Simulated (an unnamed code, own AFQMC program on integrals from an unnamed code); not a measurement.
# BSiC (doublet): quantum Monte Carlo beside coupled cluster at angle B1–C2–Si3 = 159.7°, cc-pVDZ, part 2 of 2

unnamed code, Gaussian basis, and an in-house AFQMC program on its integrals; all values are calculated; cc-pVDZ, frozen cores.

## (9) CCSDT(Q) on UHF

Input file in.yaml:

```yaml
crystal:
  periodic: [false, false, false]
  atoms:
    - {symbol: B, position_ang: [0.062478, 0.000000, -1.449094]}
    - {symbol: C, position_ang: [-0.178951, 0.000000, -0.100535]}
    - {symbol: Si, position_ang: [0.116474, 0.000000, 1.549629]}
basis:
  gaussian: {orbitals: cc-pVDZ}
magnetization: {spin_polarized: true, initial_magnetization: 1}
correlation: {method: ccsdt_q, electrons: outside_noble_gas}
```

Started as:

```sh
$ dft run in.yaml --threads 1 --pin off --events-out ev --progress --plain --max-ram 1382MiB
```

The log of the run:

```text
Functional definition: HF
  name "HF"
  cite "Fock, Z. Phys. 61, 126 (1930) doi:10.1007/BF01340294"
  parent pbe
  exchange = exact_x
  correlation = 0
843 factors; integrals over basis functions are off by at most 1.1e-7 eV
mean field evaluation 1: about -9555.4821 eV, gradient 2.3e1 eV
mean field evaluation 2: about -9555.4868 eV, gradient 2.3e1 eV
mean field evaluation 4: about -9559.4236 eV, gradient 3.7e0 eV
mean field evaluation 8: about -9559.9006 eV, gradient 4.9e-1 eV
mean field evaluation 16: about -9559.9524 eV, gradient 3.4e-6 eV
mean field evaluation 32: about -9558.1611 eV, gradient 4.7e-2 eV
mean field evaluation 64: about -9558.0168 eV, gradient 1.1e-6 eV
mean field evaluation 96: about -9558.1617 eV, gradient 1.4e-2 eV
mean field evaluation 128: about -9559.4041 eV, gradient 2.0e0 eV
mean field evaluation 160: about -9558.1447 eV, gradient 1.4e0 eV
mean field evaluation 192: about -9557.9198 eV, gradient 1.5e0 eV
mean field evaluation 224: about -9556.1863 eV, gradient 8.6e0 eV
mean field evaluation 256: about -9557.5387 eV, gradient 5.2e-1 eV
mean field evaluation 288: about -9557.4843 eV, gradient 4.6e0 eV
mean field evaluation 320: about -9557.7647 eV, gradient 2.3e-1 eV
mean field evaluation 352: about -9557.7512 eV, gradient 3.3e-1 eV
mean field evaluation 384: about -9557.6743 eV, gradient 1.9e0 eV
mean field evaluation 416: about -9557.7597 eV, gradient 1.4e-3 eV
mean field evaluation 448: about -9556.9817 eV, gradient 3.8e0 eV
mean field evaluation 480: about -9556.2882 eV, gradient 7.8e-2 eV
mean field evaluation 512: about -9558.2311 eV, gradient 2.3e0 eV
mean field evaluation 544: about -9557.7597 eV, gradient 9.4e-3 eV
mean field evaluation 576: about -9557.5062 eV, gradient 5.3e-1 eV
mean field evaluation 608: about -9556.7130 eV, gradient 2.4e-2 eV
mean field -9559.95235739 eV, -351.3217691658 hartree, gradient 3.4e-6 eV, S^2 1.008057; 23 other end points of the search recorded, 0 dependent functions left out
determinant -9559.95235739 eV, -351.3217691658 hartree, with singles and doubles -9567.27088559 eV, -351.5907201164 hartree
determinant -9558.16173359 eV, -351.2559649547 hartree, with singles and doubles -9565.28710767 eV, -351.5178176224 hartree
determinant -9558.15958261 eV, -351.2558859076 hartree, with singles and doubles -9565.31623769 eV, -351.5188881309 hartree
determinant -9558.15283629 eV, -351.2556379849 hartree, with singles and doubles -9565.31915307 eV, -351.5189952691 hartree
determinant -9558.09789946 eV, -351.2536190937 hartree, with singles and doubles -9564.31755214 eV, -351.4821871140 hartree
determinant -9558.01678519 eV, -351.2506381991 hartree, with singles and doubles -9564.24943992 eV, -351.4796840359 hartree
determinant -9557.75974064 eV, -351.2411919862 hartree, with singles and doubles -9564.32491158 eV, -351.4824575683 hartree
determinant -9557.61414260 eV, -351.2358413570 hartree, with singles and doubles -9564.18518528 eV, -351.4773227215 hartree
determinant -9557.51056824 eV, -351.2320350696 hartree, with singles and doubles -9564.11246015 eV, -351.4746501221 hartree
determinant -9557.47100257 eV, -351.2305810578 hartree, with singles and doubles -9564.07153007 eV, -351.4731459697 hartree
determinant -9557.31789575 eV, -351.2249544862 hartree, with singles and doubles -9563.97632528 eV, -351.4696472579 hartree
determinant -9556.71743466 eV, -351.2028879481 hartree, with singles and doubles -9563.91133992 eV, -351.4672590900 hartree
determinant -9556.64773657 eV, -351.2003265904 hartree, with singles and doubles -9563.84007307 eV, -351.4646400819 hartree
7 core orbitals not correlated: weight in the atoms' cores, before any rotation towards them, 1.000 or more for the frozen orbitals, at most 0.000 for the correlated occupied ones
reference -9559.95235739 eV, -351.3217691658 hartree; 6, 5 occupied and 33, 34 virtual orbitals, 843 factors
second order -6.63055367 eV of doubles, -0.00000000 eV of singles
cycle   1  -6.84506074 eV  change   -2.1e-1 eV  update   1.3e-1
cycle   2  -7.33699901 eV  change   -4.9e-1 eV  update   7.4e-2
cycle   3  -7.80154344 eV  change   -4.6e-1 eV  update   4.7e-2
cycle   4  -7.81542199 eV  change   -1.4e-2 eV  update   2.6e-2
cycle   5  -7.82472068 eV  change   -9.3e-3 eV  update   2.1e-2
cycle   6  -7.85723055 eV  change   -3.3e-2 eV  update   9.4e-3
cycle   7  -7.87311329 eV  change   -1.6e-2 eV  update   5.7e-3
cycle   8  -7.86563632 eV  change    7.5e-3 eV  update   2.9e-3
cycle   9  -7.86756603 eV  change   -1.9e-3 eV  update   2.0e-3
cycle  10  -7.87010404 eV  change   -2.5e-3 eV  update   1.3e-3
cycle  11  -7.87024806 eV  change   -1.4e-4 eV  update   8.1e-4
cycle  12  -7.87142055 eV  change   -1.2e-3 eV  update   4.6e-4
cycle  13  -7.87153705 eV  change   -1.2e-4 eV  update   3.0e-4
cycle  14  -7.87150243 eV  change    3.5e-5 eV  update   1.7e-4
cycle  15  -7.87158160 eV  change   -7.9e-5 eV  update   9.3e-5
cycle  16  -7.87169813 eV  change   -1.2e-4 eV  update   6.1e-5
cycle  17  -7.87172603 eV  change   -2.8e-5 eV  update   4.0e-5
cycle  18  -7.87172207 eV  change    4.0e-6 eV  update   2.2e-5
cycle  19  -7.87171434 eV  change    7.7e-6 eV  update   1.3e-5
cycle  20  -7.87169703 eV  change    1.7e-5 eV  update   8.3e-6
cycle  21  -7.87169480 eV  change    2.2e-6 eV  update   5.0e-6
cycle  22  -7.87169783 eV  change   -3.0e-6 eV  update   2.9e-6
cycle  23  -7.87169637 eV  change    1.5e-6 eV  update   2.0e-6
cycle  24  -7.87169924 eV  change   -2.9e-6 eV  update   1.5e-6
cycle  25  -7.87170091 eV  change   -1.7e-6 eV  update   9.6e-7
cycle  26  -7.87170134 eV  change   -4.3e-7 eV  update   6.0e-7
perturbative correction -0.05945770 eV, -0.0021850300 hartree
Total energy: -9567.88351643 eV, -351.6132338845 hartree
```

Run time: 34 s. Hardware: 1 thread of Intel Xeon 6975P-C (Granite Rapids), shared host; peak memory 0.41 GiB.

From the report: ⟨S²⟩ of the determinant 1.008 (pure doublet: 0.75); correlation -7.9312 eV; T1 0.057; largest double amplitude 0.10.

## (10) Phaseless AFQMC, CISD trial on UHF

It reads the integrals that the CCSD(T) run on this determinant wrote.

Started as:

```sh
$ afqmc ham --method phaseless --trial cisd --walkers 60 --populations 1 --least-time 40 --time-step 0.005 --steps-per-block 50 --equilibration-blocks 28 --max-blocks 300 --target-error 0.0004 --factor-cut 1e-05 --start spin_pure --seed 5389 --release-times 0.24,0.51,0.99,1.62,2.4 --release-step 0.03 --release-every 4 --taylor-order 6
```

The log of the run:

```text
orbitals 39  electrons 6 5  factors 297 of 453
reference energy -351.32176737 Eh
CCSD correlation -0.26911382 Eh in 16 cycles, weight of the determinant in the CISD state 0.8066
energy of the start -351.576905 Eh
 block  time / (1/Eh)  mean weight  energy / Eh
     1     0.250  0.9996  -351.579264
     2     0.500  0.9994  -351.587463
     3     0.750  1.0024  -351.593382
     4     1.000  0.9993  -351.595919
     5     1.250  0.9981  -351.594101
     6     1.500  0.9998  -351.597757
     7     1.750  1.0008  -351.606881
     8     2.000  1.0006  -351.605439
     9     2.250  1.0017  -351.595466
    10     2.500  1.0018  -351.600622
    17     4.250  0.9997  -351.594129
    25     6.250  1.0000  -351.601715
    33     8.250  1.0023  -351.609389
    41    10.250  0.9995  -351.613486
    49    12.250  0.9990  -351.617200
    57    14.250  1.0001  -351.611679
    65    16.250  0.9993  -351.591477
    73    18.250  1.0009  -351.623533
    81    20.250  1.0012  -351.621851
    89    22.250  1.0000  -351.629824
    97    24.250  0.9989  -351.613798
   105    26.250  0.9978  -351.608423
   113    28.250  0.9999  -351.624167
   121    30.250  1.0024  -351.604895
   129    32.250  1.0009  -351.620122
   137    34.250  0.9993  -351.606050
   145    36.250  1.0009  -351.608455
   153    38.250  1.0009  -351.617177
   161    40.250  0.9993  -351.612842
   169    42.250  1.0028  -351.606880
   177    44.250  1.0002  -351.613973
   185    46.250  1.0008  -351.604036
   193    48.250  0.9989  -351.617033
   201    50.250  1.0012  -351.636063
   209    52.250  0.9993  -351.600199
   217    54.250  1.0028  -351.606702
   225    56.250  1.0022  -351.603515
   233    58.250  1.0010  -351.603165
   241    60.250  0.9978  -351.608308
   249    62.250  1.0011  -351.608503
   257    64.250  1.0002  -351.598439
   265    66.250  1.0020  -351.614614
   273    68.250  1.0000  -351.599361
   281    70.250  1.0031  -351.631403
   289    72.250  0.9991  -351.611298
   297    74.250  0.9981  -351.605747
   305    76.250  0.9984  -351.618302
   313    78.250  1.0016  -351.609265
   321    80.250  1.0001  -351.612825
blocks merged  error / Eh  count
     1  0.000620  300
     2  0.000807  150
     4  0.000997  75
     8  0.001218  37
    16  0.001374  18
    32  0.001662  9
released: time / (1/Eh)  energy / Eh  error  mean overlap
  0.24  -351.610953  0.001086  1.0038
  0.51  -351.612104  0.001146  1.0041
  0.99  -351.612395  0.001007  0.9997
  1.62  -351.613959  0.001339  0.9802
  2.40  -351.614614  0.001458  0.9676
energy -351.612272 +/- 0.001374 Eh
```

Hardware: 1 thread of Intel Xeon 6975P-C (Granite Rapids), shared host.

Energy -9567.8573 ± 0.0374 eV. The run doesn't count as converged. Caveats: constraint bias not in the error; error above the target. The error still grows with block length (0.0332 to 0.0452 eV), so the bar may be too small.

## (11) CCSD(T) on ROHF

Edit in.yaml of step 9 so:

```diff
@@ -8,3 +8,3 @@
   gaussian: {orbitals: cc-pVDZ}
-magnetization: {spin_polarized: true, initial_magnetization: 1}
-correlation: {method: ccsdt_q, electrons: outside_noble_gas}
+magnetization: {spin_polarized: false, initial_magnetization: 1}
+correlation: {method: ccsd_t, electrons: outside_noble_gas, hamiltonian_folder: ham}
```

Started as:

```sh
$ dft run in.yaml --threads 1 --pin off --events-out ev --progress --plain --max-ram 1382MiB
```

The log of the run:

```text
Functional definition: HF
  name "HF"
  cite "Fock, Z. Phys. 61, 126 (1930) doi:10.1007/BF01340294"
  parent pbe
  exchange = exact_x
  correlation = 0
453 factors; integrals over basis functions are off by at most 8.5e-4 eV
mean field evaluation 1: about -9555.5031 eV, gradient 3.1e1 eV
mean field evaluation 2: about -9555.5076 eV, gradient 3.1e1 eV
mean field evaluation 4: about -9559.5103 eV, gradient 4.6e0 eV
mean field evaluation 8: about -9559.7847 eV, gradient 2.5e-1 eV
mean field evaluation 16: about -9559.7566 eV, gradient 1.6e0 eV
mean field evaluation 32: about -9558.3820 eV, gradient 1.4e1 eV
mean field evaluation 64: about -9558.3634 eV, gradient 2.8e0 eV
mean field evaluation 96: about -9558.0455 eV, gradient 1.6e0 eV
mean field evaluation 128: about -9558.1009 eV, gradient 1.6e0 eV
mean field evaluation 160: about -9558.1062 eV, gradient 1.4e0 eV
mean field evaluation 192: about -9553.8135 eV, gradient 8.7e-3 eV
mean field evaluation 224: about -9558.0776 eV, gradient 1.4e-1 eV
mean field evaluation 256: about -9553.3104 eV, gradient 7.8e0 eV
mean field evaluation 288: about -9555.1672 eV, gradient 7.7e-4 eV
mean field -9559.78526215 eV, -351.3156285290 hartree, gradient 2.1e-6 eV, S^2 0.750000; 6 other end points of the search recorded, 0 dependent functions left out
mean field evaluation 320: about -9559.8424 eV, gradient 1.2e0 eV
mean field evaluation 352: about -9558.1617 eV, gradient 1.4e-2 eV
mean field evaluation 384: about -9559.9488 eV, gradient 5.5e-1 eV
determinant -9559.78526215 eV, -351.3156285290 hartree, with singles and doubles -9567.26608373 eV, -351.5905436511 hartree
determinant -9558.07828764 eV, -351.2528983725 hartree, with singles and doubles -9565.31866342 eV, -351.5189772749 hartree
7 core orbitals not correlated: weight in the atoms' cores, before any rotation towards them, 1.000 or more for the frozen orbitals, at most 0.000 for the correlated occupied ones
reference -9559.78526215 eV, -351.3156285290 hartree; 6, 5 occupied and 33, 34 virtual orbitals, 453 factors
second order -6.90958226 eV of doubles, -0.03059068 eV of singles
cycle   1  -7.48155488 eV  change   -7.3e-4 eV  update   2.3e-3
cycle   2  -7.48241116 eV  change   -8.6e-4 eV  update   1.7e-3
cycle   3  -7.48235680 eV  change    5.4e-5 eV  update   9.1e-4
cycle   4  -7.48294523 eV  change   -5.9e-4 eV  update   3.7e-4
cycle   5  -7.48339105 eV  change   -4.5e-4 eV  update   1.6e-4
cycle   6  -7.48356951 eV  change   -1.8e-4 eV  update   1.0e-4
cycle   7  -7.48350554 eV  change    6.4e-5 eV  update   6.3e-5
cycle   8  -7.48344983 eV  change    5.6e-5 eV  update   2.2e-5
cycle   9  -7.48344825 eV  change    1.6e-6 eV  update   1.2e-5
perturbative correction -0.51609321 eV, -0.0189660758 hartree
Total energy: -9567.78480362 eV, -351.6096062557 hartree
```

Wall time 3.5 s (1 thread of Intel Xeon 6975P-C (Granite Rapids), shared host).

From the report: correlation -7.9995 eV; T1 0.033; largest double amplitude 0.07.

This run also writes the integrals to the folder ham.

## (12) CCSDT(Q) on ROHF

Edit in.yaml of step 11 so:

```diff
@@ -9,2 +9,2 @@
 magnetization: {spin_polarized: false, initial_magnetization: 1}
-correlation: {method: ccsd_t, electrons: outside_noble_gas, hamiltonian_folder: ham}
+correlation: {method: ccsdt_q, electrons: outside_noble_gas}
```

Launched as before.

The log of the run:

```text
Functional definition: HF
  name "HF"
  cite "Fock, Z. Phys. 61, 126 (1930) doi:10.1007/BF01340294"
  parent pbe
  exchange = exact_x
  correlation = 0
843 factors; integrals over basis functions are off by at most 1.1e-7 eV
mean field evaluation 1: about -9555.5029 eV, gradient 3.1e1 eV
mean field evaluation 2: about -9555.5075 eV, gradient 3.1e1 eV
mean field evaluation 4: about -9559.5104 eV, gradient 4.6e0 eV
mean field evaluation 8: about -9559.7847 eV, gradient 2.5e-1 eV
mean field evaluation 16: about -9559.7565 eV, gradient 1.6e0 eV
mean field evaluation 32: about -9558.3821 eV, gradient 1.4e1 eV
mean field evaluation 64: about -9558.3636 eV, gradient 2.8e0 eV
mean field evaluation 96: about -9558.0456 eV, gradient 1.6e0 eV
mean field evaluation 128: about -9558.1010 eV, gradient 1.6e0 eV
mean field evaluation 160: about -9558.1062 eV, gradient 1.4e0 eV
mean field evaluation 192: about -9553.8136 eV, gradient 8.7e-3 eV
mean field evaluation 224: about -9558.0777 eV, gradient 1.4e-1 eV
mean field evaluation 256: about -9553.3105 eV, gradient 7.8e0 eV
mean field evaluation 288: about -9555.1672 eV, gradient 7.5e-4 eV
mean field -9559.78530960 eV, -351.3156302727 hartree, gradient 2.0e-6 eV, S^2 0.750000; 6 other end points of the search recorded, 0 dependent functions left out
mean field evaluation 320: about -9559.4236 eV, gradient 3.7e0 eV
mean field evaluation 352: about -9558.1612 eV, gradient 4.6e-2 eV
mean field evaluation 384: about -9559.1734 eV, gradient 5.0e0 eV
determinant -9559.78530960 eV, -351.3156302727 hartree, with singles and doubles -9567.26613923 eV, -351.5905456906 hartree
determinant -9558.07832737 eV, -351.2528998325 hartree, with singles and doubles -9565.31871556 eV, -351.5189791910 hartree
7 core orbitals not correlated: weight in the atoms' cores, before any rotation towards them, 1.000 or more for the frozen orbitals, at most 0.000 for the correlated occupied ones
reference -9559.78530960 eV, -351.3156302727 hartree; 6, 5 occupied and 33, 34 virtual orbitals, 843 factors
second order -6.90960142 eV of doubles, -0.03059077 eV of singles
cycle   1  -7.05211027 eV  change   -1.1e-1 eV  update   1.3e-1
cycle   2  -7.53905945 eV  change   -4.9e-1 eV  update   8.6e-2
cycle   3  -8.02723276 eV  change   -4.9e-1 eV  update   4.0e-2
cycle   4  -8.02867552 eV  change   -1.4e-3 eV  update   1.7e-2
cycle   5  -8.01154523 eV  change    1.7e-2 eV  update   1.1e-2
cycle   6  -8.02287803 eV  change   -1.1e-2 eV  update   6.6e-3
cycle   7  -8.03903019 eV  change   -1.6e-2 eV  update   4.5e-3
cycle   8  -8.03473239 eV  change    4.3e-3 eV  update   2.2e-3
cycle   9  -8.03341036 eV  change    1.3e-3 eV  update   1.5e-3
cycle  10  -8.03568849 eV  change   -2.3e-3 eV  update   9.7e-4
cycle  11  -8.03713834 eV  change   -1.4e-3 eV  update   6.2e-4
cycle  12  -8.03680260 eV  change    3.4e-4 eV  update   4.1e-4
cycle  13  -8.03706654 eV  change   -2.6e-4 eV  update   2.4e-4
cycle  14  -8.03683928 eV  change    2.3e-4 eV  update   1.3e-4
cycle  15  -8.03664745 eV  change    1.9e-4 eV  update   8.7e-5
cycle  16  -8.03677080 eV  change   -1.2e-4 eV  update   5.7e-5
cycle  17  -8.03680859 eV  change   -3.8e-5 eV  update   3.2e-5
cycle  18  -8.03685356 eV  change   -4.5e-5 eV  update   2.2e-5
cycle  19  -8.03687100 eV  change   -1.7e-5 eV  update   1.5e-5
cycle  20  -8.03686507 eV  change    5.9e-6 eV  update   7.2e-6
cycle  21  -8.03686638 eV  change   -1.3e-6 eV  update   4.5e-6
cycle  22  -8.03687422 eV  change   -7.8e-6 eV  update   2.6e-6
cycle  23  -8.03687760 eV  change   -3.4e-6 eV  update   1.8e-6
cycle  24  -8.03687783 eV  change   -2.3e-7 eV  update   1.3e-6
perturbative correction -0.04881986 eV, -0.0017940966 hartree
Total energy: -9567.87100729 eV, -351.6127741821 hartree
```

Wall time 24 s (1 thread of Intel Xeon 6975P-C (Granite Rapids), shared host); peak memory 0.51 GiB.

From the report: correlation -8.0857 eV; T1 0.036; largest double amplitude 0.10.

## (13) Phaseless AFQMC, CISD trial on ROHF

It reads the integrals that the CCSD(T) run on this determinant wrote.

Started as:

```sh
$ afqmc ham --method phaseless --trial cisd --walkers 60 --populations 1 --least-time 40 --time-step 0.005 --steps-per-block 50 --equilibration-blocks 28 --max-blocks 300 --target-error 0.0004 --factor-cut 1e-05 --start spin_pure --seed 5389 --release-times 0.24,0.51,0.99,1.62,2.4 --release-step 0.03 --release-every 4 --taylor-order 6
```

The log of the run:

```text
orbitals 39  electrons 6 5  factors 297 of 453
reference energy -351.31562853 Eh
CCSD correlation -0.27501191 Eh in 17 cycles, weight of the determinant in the CISD state 0.8273
energy of the start -351.590640 Eh
 block  time / (1/Eh)  mean weight  energy / Eh
     1     0.250  1.0001  -351.586303
     2     0.500  0.9987  -351.591199
     3     0.750  1.0018  -351.598178
     4     1.000  0.9995  -351.596771
     5     1.250  0.9990  -351.595458
     6     1.500  1.0007  -351.599227
     7     1.750  0.9997  -351.614734
     8     2.000  1.0002  -351.605816
     9     2.250  1.0021  -351.600180
    10     2.500  1.0009  -351.607306
    17     4.250  0.9993  -351.601802
    25     6.250  1.0001  -351.602623
    33     8.250  1.0016  -351.616239
    41    10.250  0.9988  -351.608547
    49    12.250  0.9994  -351.628658
    57    14.250  0.9998  -351.604594
    65    16.250  0.9997  -351.599434
    73    18.250  1.0001  -351.612451
    81    20.250  0.9971  -351.604614
    89    22.250  0.9990  -351.614776
    97    24.250  0.9985  -351.612656
   105    26.250  0.9989  -351.598419
   113    28.250  0.9991  -351.608778
   121    30.250  1.0036  -351.606756
   129    32.250  1.0002  -351.607012
   137    34.250  0.9985  -351.598348
   145    36.250  1.0000  -351.610570
   153    38.250  0.9995  -351.616926
   161    40.250  0.9991  -351.605952
   169    42.250  1.0019  -351.616520
   177    44.250  1.0001  -351.615008
   185    46.250  1.0014  -351.603173
   193    48.250  0.9994  -351.605949
   201    50.250  0.9992  -351.630876
   209    52.250  1.0000  -351.603632
   217    54.250  1.0018  -351.601570
   225    56.250  1.0021  -351.613686
   233    58.250  1.0006  -351.608097
   241    60.250  0.9984  -351.608666
   249    62.250  1.0011  -351.611309
   257    64.250  1.0003  -351.598255
   265    66.250  0.9998  -351.609038
   273    68.250  0.9995  -351.603609
   281    70.250  1.0010  -351.612064
   289    72.250  0.9973  -351.618303
   297    74.250  0.9984  -351.602518
   305    76.250  0.9990  -351.615489
   313    78.250  0.9997  -351.620117
   321    80.250  1.0006  -351.613510
blocks merged  error / Eh  count
     1  0.000591  300
     2  0.000759  150
     4  0.000944  75
     8  0.001083  37
    16  0.001028  18
    32  0.000871  9
released: time / (1/Eh)  energy / Eh  error  mean overlap
  0.24  -351.612621  0.000950  0.9926
  0.51  -351.612876  0.000842  0.9875
  0.99  -351.612746  0.001034  0.9731
  1.62  -351.611187  0.001272  0.9714
  2.40  -351.612840  0.001181  0.9668
energy -351.612089 +/- 0.001083 Eh
```

Hardware: 1 thread of Intel Xeon 6975P-C (Granite Rapids), shared host.

Energy -9567.8523 ± 0.0295 eV. Caveats: constraint bias not in the error; error above the target.

## (14) AFQMC on the ladder

On the ROHF determinant, counted from CCSDT(Q) (a yardstick, not exact):

| level | energy (eV) | from CCSDT(Q) (kJ/mol) | statistical error (kJ/mol) |
| --- | --- | --- | --- |
| HF | -9559.7853 | +780.2 |  |
| MP2 | -9566.7254 | +110.5 |  |
| CCSD | -9567.2687 | +58.1 |  |
| CCSD(T) | -9567.7848 | +8.3 |  |
| CCSDT(Q) | -9567.8710 | 0.0 |  |
| Phaseless AFQMC, CISD trial, step 0.005, 60 walkers | -9567.8523 | +1.8 | 2.8 |

The functionals' totals stand on their own zeros and serve differences with other points: PBE -9579.131 eV; r2SCAN -9583.757 eV; PBE0 -9579.861 eV; B3LYP -9586.129 eV; wB97M-V -9584.426 eV; B2PLYP -9580.373 eV.

## (15) What came out

This closing draws on all 2 parts.

```
                                         quantity              value
                    CCSD(T) on ROHF from CCSDT(Q)        +8.3 kJ/mol
Phaseless AFQMC, CISD trial on ROHF from CCSDT(Q)  +1.8 ± 2.8 kJ/mol
```

What this shows: On ROHF the phaseless walk with the CISD trial lies +1.8 kJ/mol from CCSDT(Q), within three error bars. Error bars are statistical and leave out the constraint, the time step and what remains of the start.
